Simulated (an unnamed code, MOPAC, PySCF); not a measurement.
Ladder of methods for the band gap of cubic BN

Reference value: 6.2 eV (measured, 300 K, not corrected to a static lattice; as tabulated in arXiv:1206.3780).

```tsv
level (code)	value (eV)	cell (Å³/atom)	difference (eV)
AM1 semi-empirical Hartree-Fock (MOPAC)	8.07	5.91	+1.87
PBE (unnamed code)	4.47 (indirect)	5.91	-1.73
r²SCAN-D4 (unnamed code)	5.01 (indirect)	5.85	-1.19
dielectric-dependent PBE hybrid (unnamed code)	6.27 (indirect)	5.91	+0.07
G0W0@PBE0 (PySCF)	6.85 ± 0.1	5.91	+0.65
```

Leaving aside AM1 semi-empirical Hartree-Fock (MOPAC) (doubt noted below): Once the reference is moved by up to 0.43 eV (a margin picked here for doubts on the reference and the settings, and for temperature and zero-point motion) and values within 0.03 eV count as equal, the nearest can be dielectric-dependent PBE hybrid (+0.07 eV) or G0W0@PBE0 (+0.65 eV). Farthest off among them: PBE (-1.73 eV).

Density-functional gaps are differences of (generalised) Kohn–Sham levels of a static lattice; semilocal ones lie below quasiparticle gaps as a rule. Measured gaps hold zero-point and thermal shifts unless a correction is named.  The dielectric-dependent PBE hybrid took an exact-exchange fraction of 0.217 (1/ε∞ as computed). A ± on a computed value is a rough bar: the spread of its extrapolation, a floor set from checks against published values, or a statistical error. AM1 semi-empirical Hartree-Fock (MOPAC): the gap is read on the k mesh or supercell of the run alone and can be too large. AM1 semi-empirical Hartree-Fock (MOPAC): the method was fitted mainly to molecules. AM1 semi-empirical Hartree-Fock (MOPAC): gaps of these semi-empirical methods are Hartree–Fock-like level differences, and their formation enthalpies are fitted 298 K values. Values are at the measured cell; r²SCAN-D4 at the level's own relaxed cell. Cutoffs and k meshes differ between the levels. The unnamed code's density-functional and Hartree–Fock values are scalar-relativistic unless marked +SOC, with PAW data made under PBE.

Differences are worked out from the printed values.

The unnamed code is a quantum-chemistry and plane-wave program.
